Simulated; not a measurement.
# AlH₃ (triplet): PBE, r2SCAN, PBE0, B3LYP, r2SCANh over vertical spin and charge gaps and displaced geometries, cc-pVDZ, part 2 of 3

Gaussian basis; cc-pVDZ, all electrons in the functionals.

### Step 16. PBE0, charge 0, triplet

in.yaml reads:

```yaml
crystal:
  periodic: [false, false, false]
  atoms:
    - {symbol: Al, position_ang: [0.000000, 0.074413, -0.095633]}
    - {symbol: H, position_ang: [0.000000, -1.372409, -0.753982]}
    - {symbol: H, position_ang: [0.420650, -0.309773, 1.656991]}
    - {symbol: H, position_ang: [-0.420650, -0.309773, 1.656991]}
basis:
  gaussian: {orbitals: cc-pVDZ}
magnetization: {spin_polarized: true, initial_magnetization: 2}
hamiltonian: {xc: {name: PBE0}}
output: {forces: true, orbitals: {seedname: orbitals}}
```

The run is started by

```
> dft run in.yaml --threads 1 --pin off --events-out ev --progress --plain --max-ram 2393MiB
```

What it wrote:

```text
Functional definition: PBE0
  name "PBE0"
  cite "Adamo & Barone, J. Chem. Phys. 110, 6158 (1999) doi:10.1063/1.478522"
  cite "Perdew, Burke & Ernzerhof, Phys. Rev. Lett. 77, 3865 (1996) doi:10.1103/PhysRevLett.77.3865"
  parent pbe
  parameter a = 0.25
  parameter kappa = 0.804
  parameter beta = 0.06672455060314922
  exchange = (1 - a)*pbe_x(kappa = kappa, mu = beta*pi^2/3) + a*exact_x
  correlation = pbe_c(beta = beta)
310 factors; integrals over basis functions are off by at most 9.4e-4 eV
mean field evaluation 1: about -6638.2895 eV, gradient 6.5e0 eV
mean field evaluation 2: about -6638.6865 eV, gradient 3.3e0 eV
mean field evaluation 4: about -6638.8211 eV, gradient 1.1e-1 eV
mean field evaluation 8: about -6638.8211 eV, gradient 3.9e-3 eV
mean field -6638.82113680 eV, -243.9721768227 hartree, gradient 2.8e-5 eV, S^2 2.001794; 0 other end points of the search recorded, 0 dependent functions left out
the calculation of the forces begins
reference -6638.82116449 eV, -243.9721778403 hartree; 9, 7 occupied and 24, 26 virtual orbitals, 310 factors
Total energy: -6638.82116449 eV, -243.9721778403 hartree
Atom 0 at     0.000000     0.074413    -0.095633 Å, force     0.000000     0.147981    -0.119732 eV/Å
Atom 1 at     0.000000    -1.372409    -0.753982 Å, force    -0.000000    -0.110879    -0.050794 eV/Å
Atom 2 at     0.420650    -0.309773     1.656991 Å, force     0.252536    -0.018551     0.085263 eV/Å
Atom 3 at    -0.420650    -0.309773     1.656991 Å, force    -0.252536    -0.018551     0.085263 eV/Å
Dipole moment:     0.000000     0.081406     0.193764 e Å
```

Wall time 0.42 s (1 thread of Intel Xeon 6975P-C, shared host).

From the report: ⟨S²⟩ of the determinant 2.002 (pure triplet: 2.00).

Orbitals, density, ELF and potential are computed afterwards from the orbital file.

Frontier orbitals at PBE0/cc-pVDZ (alpha spin), with the share of their density that lies nearest to each atom:

```tsv
orbital	energy (eV)	lies on
HOMO-1	-6.58	Al1 70 %; H2 21 %
HOMO	-4.89	Al1 48 %; H3, H4 about 21 % each; H2 9 %
LUMO	-0.14	Al1 55 %; H2 20 %; H3, H4 about 13 % each
```

ELF in a plane through or near 2 of the atoms.

Ten even steps from '0' (0.00) to '9' (1.00):
```
0000000000000000000000000000
0000000000000000000000000000
0000000000000000000000000000
0000000000000000001100000000
0000000000000000135542100000
0000000000100001689999710000
0000000135531003899999930000
0000001589997205999999962000
0000003899998415999999982000
0000004899999413799999972000
0000002799997223238999840000
0000001488873078813888610000
0000000123421188731554200000
0000000000012134202431000000
0000000000025421134421000000
0000000000146888887521000000
0000000000146889887420000000
0000000000135788875310000000
0000000000012355432100000000
0000000000001122110000000000
```
The map spans 8.3 Å across and 6.7 Å up, centred on the molecule. Atoms in the plane (x, y in Å): Al1 (0.5, -0.7), H2 (1.6, 0.4).

log10 of the density (e/Å³) in the same plane.

Ten even steps from '0' (-4.0) to '9' (2.8):
```
0000000000000000000000000000
0000000000000000000000000000
0000000000000001111111000000
0000000000111111112111100000
0000000111111112222222110000
0000011222222223333333211000
0000012233333333444443321100
0000122344544444455554322100
0000123445555444556654422100
0000123455555444555554422110
0000123445555566555544322100
0000122344555579755444321100
0000012334444579764443321100
0000011223344466654433211000
0000011223334455444433211000
0000001122333444443332210000
0000001122233344433322110000
0000000112223333333222110000
0000001111222222222211100000
0000001111222222222111000000
```
The map spans 8.3 Å across and 6.7 Å up, centred on the molecule. Atoms in the plane (x, y in Å): Al1 (0.5, -0.7), H2 (1.6, 0.4).

On the surface of density 0.002 e/bohr³ the electrostatic potential runs from -0.41 to 1.44 V.

The spin density lies nearest to Al1 63 %; H2, H3, H4 about 12 % each.

### Step 17. PBE0, charge 0, singlet

Changes to in.yaml since step 16:

```diff
@@ -9,4 +9,4 @@
   gaussian: {orbitals: cc-pVDZ}
-magnetization: {spin_polarized: true, initial_magnetization: 2}
+magnetization: {spin_polarized: true, initial_magnetization: 0}
 hamiltonian: {xc: {name: PBE0}}
-output: {forces: true, orbitals: {seedname: orbitals}}
+output: {orbitals: {seedname: orbitals}}
```

Launched as before.

What it wrote (excerpt; [...] marks lines left out):

```text
Functional definition: PBE0
  name "PBE0"
  cite "Adamo & Barone, J. Chem. Phys. 110, 6158 (1999) doi:10.1063/1.478522"
  cite "Perdew, Burke & Ernzerhof, Phys. Rev. Lett. 77, 3865 (1996) doi:10.1103/PhysRevLett.77.3865"
  parent pbe
[...]
310 factors; integrals over basis functions are off by at most 9.4e-4 eV
[...]
mean field -6639.02291669 eV, -243.9795920972 hartree, gradient 1.4e-5 eV, S^2 0.545101; 5 other end points of the search recorded, 0 dependent functions left out
reference -6639.02294236 eV, -243.9795930405 hartree; 8, 8 occupied and 25, 25 virtual orbitals, 310 factors
Total energy: -6639.02294236 eV, -243.9795930405 hartree
```

Wall time 0.78 s (1 thread of Intel Xeon 6975P-C, shared host).

From the report: ⟨S²⟩ of the determinant 0.545 (pure singlet: 0.00). The determinant is far from a pure spin state, so its energy mixes those of several spin states (harmless only where they are near-degenerate, as at dissociation).

From charge 0, triplet: -4.7 kcal/mol.

### Step 18. PBE0, charge 0, quintet

Changes to in.yaml since step 17:

```diff
@@ -9,4 +9,4 @@
   gaussian: {orbitals: cc-pVDZ}
-magnetization: {spin_polarized: true, initial_magnetization: 0}
+magnetization: {spin_polarized: true, initial_magnetization: 4}
 hamiltonian: {xc: {name: PBE0}}
-output: {orbitals: {seedname: orbitals}}
+output: {forces: true, orbitals: {seedname: orbitals}}
```

The command is unchanged.

What it wrote:

```text
Functional definition: PBE0
  name "PBE0"
  cite "Adamo & Barone, J. Chem. Phys. 110, 6158 (1999) doi:10.1063/1.478522"
  cite "Perdew, Burke & Ernzerhof, Phys. Rev. Lett. 77, 3865 (1996) doi:10.1103/PhysRevLett.77.3865"
  parent pbe
  parameter a = 0.25
  parameter kappa = 0.804
  parameter beta = 0.06672455060314922
  exchange = (1 - a)*pbe_x(kappa = kappa, mu = beta*pi^2/3) + a*exact_x
  correlation = pbe_c(beta = beta)
310 factors; integrals over basis functions are off by at most 9.4e-4 eV
mean field evaluation 1: about -6630.8033 eV, gradient 7.1e0 eV
mean field evaluation 2: about -6631.1783 eV, gradient 4.8e0 eV
mean field evaluation 4: about -6631.5222 eV, gradient 2.3e-1 eV
mean field evaluation 8: about -6631.5238 eV, gradient 9.2e-3 eV
mean field evaluation 16: about -6630.7596 eV, gradient 8.7e0 eV
mean field -6631.52375893 eV, -243.7040031325 hartree, gradient 1.9e-5 eV, S^2 6.000701; 4 other end points of the search recorded, 0 dependent functions left out
the calculation of the forces begins
reference -6631.52378912 eV, -243.7040042417 hartree; 10, 6 occupied and 23, 27 virtual orbitals, 310 factors
Total energy: -6631.52378912 eV, -243.7040042417 hartree
Atom 0 at     0.000000     0.074413    -0.095633 Å, force     0.000000     3.753413    -1.485225 eV/Å
Atom 1 at     0.000000    -1.372409    -0.753982 Å, force     0.000000    -3.036197    -1.235113 eV/Å
Atom 2 at     0.420650    -0.309773     1.656991 Å, force    -0.411319    -0.358608     1.360169 eV/Å
Atom 3 at    -0.420650    -0.309773     1.656991 Å, force     0.411319    -0.358608     1.360169 eV/Å
Dipole moment:     0.000000    -0.452094     0.294932 e Å
```

Run time: 0.54 s. Hardware: 1 thread of Intel Xeon 6975P-C, shared host.

From the report: ⟨S²⟩ of the determinant 6.001 (pure quintet: 6.00).

From charge 0, triplet: +168.3 kcal/mol.

### Step 19. PBE0, charge 1, doublet

Changes to in.yaml since step 18:

```diff
@@ -9,4 +9,5 @@
   gaussian: {orbitals: cc-pVDZ}
-magnetization: {spin_polarized: true, initial_magnetization: 4}
+total_charge: 1
+magnetization: {spin_polarized: true, initial_magnetization: 1}
 hamiltonian: {xc: {name: PBE0}}
-output: {forces: true, orbitals: {seedname: orbitals}}
+output: {orbitals: {seedname: orbitals}}
```

The command is unchanged.

What it wrote (excerpt; [...] marks lines left out):

```text
Functional definition: PBE0
  name "PBE0"
  cite "Adamo & Barone, J. Chem. Phys. 110, 6158 (1999) doi:10.1063/1.478522"
  cite "Perdew, Burke & Ernzerhof, Phys. Rev. Lett. 77, 3865 (1996) doi:10.1103/PhysRevLett.77.3865"
  parent pbe
[...]
310 factors; integrals over basis functions are off by at most 9.4e-4 eV
[...]
mean field -6631.74603050 eV, -243.7121714619 hartree, gradient 7.5e-5 eV, S^2 0.753661; 0 other end points of the search recorded, 0 dependent functions left out
reference -6631.74605780 eV, -243.7121724651 hartree; 8, 7 occupied and 25, 26 virtual orbitals, 310 factors
Total energy: -6631.74605780 eV, -243.7121724651 hartree
```

Run time: 0.36 s. Hardware: 1 thread of Intel Xeon 6975P-C, shared host.

From the report: ⟨S²⟩ of the determinant 0.754 (pure doublet: 0.75).

From charge 0, triplet: +163.2 kcal/mol.

### Step 20. PBE0, charge 1, quartet

Changes to in.yaml since step 19:

```diff
@@ -10,3 +10,3 @@
 total_charge: 1
-magnetization: {spin_polarized: true, initial_magnetization: 1}
+magnetization: {spin_polarized: true, initial_magnetization: 3}
 hamiltonian: {xc: {name: PBE0}}
```

Same command.

What it wrote (excerpt; [...] marks lines left out):

```text
Functional definition: PBE0
  name "PBE0"
  cite "Adamo & Barone, J. Chem. Phys. 110, 6158 (1999) doi:10.1063/1.478522"
  cite "Perdew, Burke & Ernzerhof, Phys. Rev. Lett. 77, 3865 (1996) doi:10.1103/PhysRevLett.77.3865"
  parent pbe
[...]
310 factors; integrals over basis functions are off by at most 9.4e-4 eV
[...]
mean field -6626.88143256 eV, -243.5334007851 hartree, gradient 7.9e-5 eV, S^2 3.750581; 0 other end points of the search recorded, 0 dependent functions left out
reference -6626.88146235 eV, -243.5334018798 hartree; 9, 6 occupied and 24, 27 virtual orbitals, 310 factors
Total energy: -6626.88146235 eV, -243.5334018798 hartree
```

Wall time 0.36 s (1 thread of Intel Xeon 6975P-C, shared host).

From the report: ⟨S²⟩ of the determinant 3.751 (pure quartet: 3.75).

From charge 0, triplet: +275.3 kcal/mol.

### Step 21. PBE0, displaced geometry v1

in.yaml reads:

```yaml
crystal:
  periodic: [false, false, false]
  atoms:
    - {symbol: Al, position_ang: [0.000314, 0.074165, -0.092647]}
    - {symbol: H, position_ang: [-0.000519, -1.388800, -0.762149]}
    - {symbol: H, position_ang: [0.468095, -0.266854, 1.606210]}
    - {symbol: H, position_ang: [-0.475982, -0.329668, 1.636013]}
basis:
  gaussian: {orbitals: cc-pVDZ}
magnetization: {spin_polarized: true, initial_magnetization: 2}
hamiltonian: {xc: {name: PBE0}}
output: {orbitals: {seedname: orbitals}}
```

The command is unchanged.

What it wrote (excerpt; [...] marks lines left out):

```text
Functional definition: PBE0
  name "PBE0"
  cite "Adamo & Barone, J. Chem. Phys. 110, 6158 (1999) doi:10.1063/1.478522"
  cite "Perdew, Burke & Ernzerhof, Phys. Rev. Lett. 77, 3865 (1996) doi:10.1103/PhysRevLett.77.3865"
  parent pbe
[...]
310 factors; integrals over basis functions are off by at most 1.0e-3 eV
[...]
mean field -6638.78038422 eV, -243.9706791932 hartree, gradient 8.0e-5 eV, S^2 2.001890; 0 other end points of the search recorded, 0 dependent functions left out
reference -6638.78041190 eV, -243.9706802102 hartree; 9, 7 occupied and 24, 26 virtual orbitals, 310 factors
Total energy: -6638.78041190 eV, -243.9706802102 hartree
```

Run time: 0.36 s. Hardware: 1 thread of Intel Xeon 6975P-C, shared host.

From the report: ⟨S²⟩ of the determinant 2.002 (pure triplet: 2.00).

From charge 0, triplet: +0.9 kcal/mol.

### Step 22. PBE0, displaced geometry v2

in.yaml reads:

```yaml
crystal:
  periodic: [false, false, false]
  atoms:
    - {symbol: Al, position_ang: [0.008676, 0.077604, -0.096864]}
    - {symbol: H, position_ang: [-0.156198, -1.360844, -0.743619]}
    - {symbol: H, position_ang: [0.341072, -0.330632, 1.659174]}
    - {symbol: H, position_ang: [-0.417119, -0.385902, 1.677388]}
basis:
  gaussian: {orbitals: cc-pVDZ}
magnetization: {spin_polarized: true, initial_magnetization: 2}
hamiltonian: {xc: {name: PBE0}}
output: {forces: true, orbitals: {seedname: orbitals}}
```

Launched as before.

What it wrote:

```text
Functional definition: PBE0
  name "PBE0"
  cite "Adamo & Barone, J. Chem. Phys. 110, 6158 (1999) doi:10.1063/1.478522"
  cite "Perdew, Burke & Ernzerhof, Phys. Rev. Lett. 77, 3865 (1996) doi:10.1103/PhysRevLett.77.3865"
  parent pbe
  parameter a = 0.25
  parameter kappa = 0.804
  parameter beta = 0.06672455060314922
  exchange = (1 - a)*pbe_x(kappa = kappa, mu = beta*pi^2/3) + a*exact_x
  correlation = pbe_c(beta = beta)
308 factors; integrals over basis functions are off by at most 1.4e-3 eV
mean field evaluation 1: about -6638.1932 eV, gradient 6.5e0 eV
mean field evaluation 2: about -6638.5968 eV, gradient 3.3e0 eV
mean field evaluation 4: about -6638.7320 eV, gradient 1.2e-1 eV
mean field evaluation 8: about -6638.7319 eV, gradient 4.6e-3 eV
mean field -6638.73193721 eV, -243.9688987982 hartree, gradient 4.7e-5 eV, S^2 2.001795; 0 other end points of the search recorded, 0 dependent functions left out
the calculation of the forces begins
reference -6638.73196517 eV, -243.9688998258 hartree; 9, 7 occupied and 24, 26 virtual orbitals, 308 factors
Total energy: -6638.73196517 eV, -243.9688998258 hartree
Atom 0 at     0.008676     0.077604    -0.096864 Å, force    -0.094436     0.244016    -0.286339 eV/Å
Atom 1 at    -0.156198    -1.360844    -0.743619 Å, force     0.038502    -0.157197    -0.069934 eV/Å
Atom 2 at     0.341072    -0.330632     1.659174 Å, force     2.027777    -0.042364     0.234203 eV/Å
Atom 3 at    -0.417119    -0.385902     1.677388 Å, force    -1.971843    -0.044455     0.122070 eV/Å
Dipole moment:     0.022185     0.068042     0.231334 e Å
```

Wall time 0.45 s (1 thread of Intel Xeon 6975P-C, shared host).

From the report: ⟨S²⟩ of the determinant 2.002 (pure triplet: 2.00).

From charge 0, triplet: +2.1 kcal/mol.

Orbitals, density, ELF and potential are computed afterwards from the orbital file.

Frontier orbitals at PBE0/cc-pVDZ (alpha spin), with the share of their density that lies nearest to each atom:

```tsv
orbital	energy (eV)	lies on
HOMO-1	-6.66	Al1 69 %; H2 21 %
HOMO	-4.70	Al1 54 %; H3, H4 about 18 % each; H2 10 %
LUMO	-0.30	Al1 56 %; H2 19 %; H3, H4 about 12 % each
```

ELF in a plane through or near 3 of the atoms.

Values, 10 rows by 14 columns:
```
0.00 0.00 0.00 0.00 0.02 0.10 0.16 0.11 0.05 0.02 0.00 0.00 0.00 0.00
0.00 0.00 0.00 0.04 0.31 0.67 0.79 0.65 0.29 0.05 0.00 0.00 0.00 0.00
0.00 0.00 0.00 0.09 0.48 0.80 0.84 0.78 0.40 0.06 0.00 0.00 0.00 0.00
0.00 0.00 0.01 0.15 0.37 0.11 0.43 0.15 0.18 0.03 0.01 0.00 0.00 0.00
0.00 0.00 0.14 0.76 0.82 0.20 0.88 0.06 0.76 0.90 0.53 0.01 0.00 0.00
0.00 0.02 0.67 1.00 1.00 0.98 0.34 0.52 1.00 1.00 0.93 0.08 0.00 0.00
0.00 0.01 0.65 1.00 1.00 1.00 0.57 0.26 0.97 0.99 0.71 0.04 0.00 0.00
0.00 0.00 0.12 0.88 0.98 0.89 0.22 0.01 0.08 0.16 0.03 0.00 0.00 0.00
0.00 0.00 0.00 0.03 0.11 0.05 0.01 0.00 0.00 0.00 0.00 0.00 0.00 0.00
0.00 0.00 0.00 0.00 0.00 0.00 0.00 0.00 0.00 0.00 0.00 0.00 0.00 0.00
```
The map spans 8.3 Å across and 6.7 Å up, centred on the molecule. Atoms in the plane (x, y in Å): Al1 (-0.5, 0.8), H2 (-1.6, -0.5), H4 (1.0, -0.3).

On the surface of density 0.002 e/bohr³ the electrostatic potential runs from -0.44 to 1.52 V.

The spin density lies nearest to Al1 66 %; H2, H3, H4 about 11 % each.

### Step 23. B3LYP, charge 0, triplet

in.yaml reads:

```yaml
crystal:
  periodic: [false, false, false]
  atoms:
    - {symbol: Al, position_ang: [0.000000, 0.074413, -0.095633]}
    - {symbol: H, position_ang: [0.000000, -1.372409, -0.753982]}
    - {symbol: H, position_ang: [0.420650, -0.309773, 1.656991]}
    - {symbol: H, position_ang: [-0.420650, -0.309773, 1.656991]}
basis:
  gaussian: {orbitals: cc-pVDZ}
magnetization: {spin_polarized: true, initial_magnetization: 2}
hamiltonian: {xc: {name: B3LYP}}
```

Same command.

What it wrote (excerpt; [...] marks lines left out):

```text
Functional definition: B3LYP
  name "B3LYP"
  cite "Stephens, Devlin, Chabalowski & Frisch, J. Phys. Chem. 98, 11623 (1994) doi:10.1021/j100096a001"
  cite "Becke, Phys. Rev. A 38, 3098 (1988) doi:10.1103/PhysRevA.38.3098"
  cite "Lee, Yang & Parr, Phys. Rev. B 37, 785 (1988) doi:10.1103/PhysRevB.37.785"
  cite "Vosko, Wilk & Nusair, Can. J. Phys. 58, 1200 (1980) doi:10.1139/p80-159"
[...]
310 factors; integrals over basis functions are off by at most 9.4e-4 eV
[...]
mean field -6642.66407249 eV, -244.1134021047 hartree, gradient 3.4e-5 eV, S^2 2.001732; 0 other end points of the search recorded, 0 dependent functions left out
reference -6642.66427304 eV, -244.1134094747 hartree; 9, 7 occupied and 24, 26 virtual orbitals, 310 factors
Total energy: -6642.66427304 eV, -244.1134094747 hartree
```

Run time: 0.41 s. Hardware: 1 thread of Intel Xeon 6975P-C, shared host.

From the report: ⟨S²⟩ of the determinant 2.002 (pure triplet: 2.00).

### Step 24. B3LYP, charge 0, singlet

Changes to in.yaml since step 23:

```diff
@@ -9,3 +9,3 @@
   gaussian: {orbitals: cc-pVDZ}
-magnetization: {spin_polarized: true, initial_magnetization: 2}
+magnetization: {spin_polarized: true, initial_magnetization: 0}
 hamiltonian: {xc: {name: B3LYP}}
```

Launched as before.

What it wrote (excerpt; [...] marks lines left out):

```text
Functional definition: B3LYP
  name "B3LYP"
  cite "Stephens, Devlin, Chabalowski & Frisch, J. Phys. Chem. 98, 11623 (1994) doi:10.1021/j100096a001"
  cite "Becke, Phys. Rev. A 38, 3098 (1988) doi:10.1103/PhysRevA.38.3098"
  cite "Lee, Yang & Parr, Phys. Rev. B 37, 785 (1988) doi:10.1103/PhysRevB.37.785"
  cite "Vosko, Wilk & Nusair, Can. J. Phys. 58, 1200 (1980) doi:10.1139/p80-159"
[...]
310 factors; integrals over basis functions are off by at most 9.4e-4 eV
[...]
mean field -6643.01060120 eV, -244.1261367999 hartree, gradient 1.8e-5 eV, S^2 0.417511; 7 other end points of the search recorded, 0 dependent functions left out
reference -6643.01079790 eV, -244.1261440283 hartree; 8, 8 occupied and 25, 25 virtual orbitals, 310 factors
Total energy: -6643.01079790 eV, -244.1261440283 hartree
```

Wall time 0.99 s (1 thread of Intel Xeon 6975P-C, shared host).

From the report: ⟨S²⟩ of the determinant 0.418 (pure singlet: 0.00).

From charge 0, triplet: -8.0 kcal/mol.

### Step 25. B3LYP, charge 0, quintet

Changes to in.yaml since step 24:

```diff
@@ -9,3 +9,3 @@
   gaussian: {orbitals: cc-pVDZ}
-magnetization: {spin_polarized: true, initial_magnetization: 0}
+magnetization: {spin_polarized: true, initial_magnetization: 4}
 hamiltonian: {xc: {name: B3LYP}}
```

The command is unchanged.

What it wrote (excerpt; [...] marks lines left out):

```text
Functional definition: B3LYP
  name "B3LYP"
  cite "Stephens, Devlin, Chabalowski & Frisch, J. Phys. Chem. 98, 11623 (1994) doi:10.1021/j100096a001"
  cite "Becke, Phys. Rev. A 38, 3098 (1988) doi:10.1103/PhysRevA.38.3098"
  cite "Lee, Yang & Parr, Phys. Rev. B 37, 785 (1988) doi:10.1103/PhysRevB.37.785"
  cite "Vosko, Wilk & Nusair, Can. J. Phys. 58, 1200 (1980) doi:10.1139/p80-159"
[...]
310 factors; integrals over basis functions are off by at most 9.4e-4 eV
[...]
mean field -6635.02224114 eV, -243.8325699823 hartree, gradient 2.2e-5 eV, S^2 6.000813; 2 other end points of the search recorded, 0 dependent functions left out
reference -6635.02244967 eV, -243.8325776457 hartree; 10, 6 occupied and 23, 27 virtual orbitals, 310 factors
Total energy: -6635.02244967 eV, -243.8325776457 hartree
```

Wall time 0.45 s (1 thread of Intel Xeon 6975P-C, shared host).

From the report: ⟨S²⟩ of the determinant 6.001 (pure quintet: 6.00).

From charge 0, triplet: +176.2 kcal/mol.

### Step 26. B3LYP, charge 1, doublet

Changes to in.yaml since step 25:

```diff
@@ -9,3 +9,4 @@
   gaussian: {orbitals: cc-pVDZ}
-magnetization: {spin_polarized: true, initial_magnetization: 4}
+total_charge: 1
+magnetization: {spin_polarized: true, initial_magnetization: 1}
 hamiltonian: {xc: {name: B3LYP}}
```

Same command.

What it wrote (excerpt; [...] marks lines left out):

```text
Functional definition: B3LYP
  name "B3LYP"
  cite "Stephens, Devlin, Chabalowski & Frisch, J. Phys. Chem. 98, 11623 (1994) doi:10.1021/j100096a001"
  cite "Becke, Phys. Rev. A 38, 3098 (1988) doi:10.1103/PhysRevA.38.3098"
  cite "Lee, Yang & Parr, Phys. Rev. B 37, 785 (1988) doi:10.1103/PhysRevB.37.785"
  cite "Vosko, Wilk & Nusair, Can. J. Phys. 58, 1200 (1980) doi:10.1139/p80-159"
[...]
310 factors; integrals over basis functions are off by at most 9.4e-4 eV
[...]
mean field -6635.68238228 eV, -243.8568297218 hartree, gradient 7.4e-5 eV, S^2 0.753722; 0 other end points of the search recorded, 0 dependent functions left out
reference -6635.68258114 eV, -243.8568370298 hartree; 8, 7 occupied and 25, 26 virtual orbitals, 310 factors
Total energy: -6635.68258114 eV, -243.8568370298 hartree
```

Wall time 0.36 s (1 thread of Intel Xeon 6975P-C, shared host).

From the report: ⟨S²⟩ of the determinant 0.754 (pure doublet: 0.75).

From charge 0, triplet: +161.0 kcal/mol.

### Step 27. B3LYP, charge 1, quartet

Changes to in.yaml since step 26:

```diff
@@ -10,3 +10,3 @@
 total_charge: 1
-magnetization: {spin_polarized: true, initial_magnetization: 1}
+magnetization: {spin_polarized: true, initial_magnetization: 3}
 hamiltonian: {xc: {name: B3LYP}}
```

Launched as before.

What it wrote (excerpt; [...] marks lines left out):

```text
Functional definition: B3LYP
  name "B3LYP"
  cite "Stephens, Devlin, Chabalowski & Frisch, J. Phys. Chem. 98, 11623 (1994) doi:10.1021/j100096a001"
  cite "Becke, Phys. Rev. A 38, 3098 (1988) doi:10.1103/PhysRevA.38.3098"
  cite "Lee, Yang & Parr, Phys. Rev. B 37, 785 (1988) doi:10.1103/PhysRevB.37.785"
  cite "Vosko, Wilk & Nusair, Can. J. Phys. 58, 1200 (1980) doi:10.1139/p80-159"
[...]
310 factors; integrals over basis functions are off by at most 9.4e-4 eV
[...]
mean field -6630.51840337 eV, -243.6670569972 hartree, gradient 1.4e-5 eV, S^2 3.750753; 0 other end points of the search recorded, 0 dependent functions left out
reference -6630.51860300 eV, -243.6670643335 hartree; 9, 6 occupied and 24, 27 virtual orbitals, 310 factors
Total energy: -6630.51860300 eV, -243.6670643335 hartree
```

Wall time 0.39 s (1 thread of Intel Xeon 6975P-C, shared host).

From the report: ⟨S²⟩ of the determinant 3.751 (pure quartet: 3.75).

From charge 0, triplet: +280.1 kcal/mol.

(Continued in part 3 of 3.)
